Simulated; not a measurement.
In r²SCAN+D4 (plane waves, PAW), C in the diamond structure (Fd-3m) relaxes to a = 3.555 Å. C has 4 nearest neighbours from 1.54 Å (tetrahedral).

The Kohn–Sham gap is 4.37 eV (indirect). The valence maximum lies at Γ and the conduction minimum on the Γ–X line, 72 % of the way from Γ (6 equivalent valleys).

Measured, for comparison: gap (eV) 5.48 [0 K or low temperature; as given in arXiv:1206.3780] against 4.37; a (Å) 3.553 [static lattice; 0 K; as given in Daniel Mejia-Rodriguez, S. B. Trickey, Physical review. B. (2018), arXiv:1807.09216] against 3.555. The calculation is for a static lattice.

The r²SCAN+D4 relaxation kept the symmetry of its start.

Potentials: the later of the program's two PAW sets.
